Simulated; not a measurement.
ZrRu (CsCl type, Pm-3m), DFT-PBEsol with PAW potentials, all energies at zero smearing, with the estimated change up to a 700 eV cutoff added, with one set of potentials and settings (totals compare only within such a set). Cell of 2 atoms (1 Ru, 1 Zr): -9946.417 eV.

```tsv
element	reference phase	E (eV/atom)
Ru	P6_3/mmc, 2 atoms in the cell	-5816.5026
Zr	P6/mmm, 3 atoms in the cell	-4128.6456
```

Formation energy per atom, worked out: (-9946.417 − 1×(-5816.5026) − 1×(-4128.6456))/2 = -0.634 eV/atom (-61 kJ per mol of atoms), at 0 K, without zero-point energy or fitted corrections.

Measured, for comparison: ΔH_f (eV/atom) -0.71 [room temperature; 298 K; as given in Amanda Wang, Ryan Kingsbury, Matthew McDermott et al., Scientific Reports (2021), doi:10.1038/s41598-021-94550-5] against -0.63. The calculation is for a static lattice.

The workflow started from an entry of the Crystallography Open Database (COD). Its standing as an ambient phase is unchecked. The PBEsol relaxation kept the symmetry of its start; of distortions, only those at the zone centre were tested. The run is not spin-polarised. The references are the lowest solids computed at this level, not always the standard phases.

Potentials: the later of the program's two PAW sets.
